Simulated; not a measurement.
Results of r²SCAN (PAW) for chalcopyrite AgGaS2.

Numerical settings: plane-wave cutoff 560 eV, 8×8×8 k mesh, Fermi–Dirac smearing 0.01 eV, no spin polarisation, scalar-relativistic PAW data made under PBE.

Energies at three volumes about the minimum:

```tsv
V (Å³/atom)	E − E_lowest (meV/atom)
21.092	1.87
21.523	0.00
21.953	1.80
```

Task: Fit a parabola by hand: where is the minimum, and what is the bulk modulus?

Result: Slopes: (0.00 − 1.87)/(21.523 − 21.092) = -4.339 and (1.80 − 0.00)/(21.953 − 21.523) = 4.186 meV/Å³. Curvature E″ = 2 × (4.186 − (-4.339))/(21.953 − 21.092) = 19.803 meV/Å⁶. From the middle of the first interval, the slope vanishes at V0 = 21.3075 − (-4.339)/19.803 = 21.527 Å³/atom. B = V0 E″ = 21.527 × 19.803 meV/Å³ × 0.1602 GPa per meV/Å³ = 68.3 GPa. The full Birch–Murnaghan fit to all volumes gives V0 = 21.518 Å³/atom and B0 = 68.3 GPa.

Shape and atoms are relaxed at each volume.

Measured, for comparison: bulk modulus 67 GPa (temperature not stated, not corrected to a static lattice, sources range from 60.0 to 72.2; as tabulated in Toher et al. (2017), arXiv:1611.05714). Computed less measured: bulk modulus +1.9 % (inside the range of the sources held). A static lattice is as a rule a little smaller and stiffer than an uncorrected measurement, which can account for part of this in the bulk modulus.
